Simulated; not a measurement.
Problem. Mo (bcc (W type), Im-3m) is relaxed with plane-wave PAW PBE. What lattice parameters of the conventional cell result?

Solution. a = 3.160 Å.

Measured, for comparison: a (Å) 3.141 [static lattice; 0 K; as given in Daniel Mejia-Rodriguez, S. B. Trickey, Physical review. B. (2018), arXiv:1807.09216] against 3.160. The calculation is for a static lattice.

The cell was relaxed with PBE under the symmetry of its start. The run is not spin-polarised.

Potentials: the later of the program's two PAW sets.
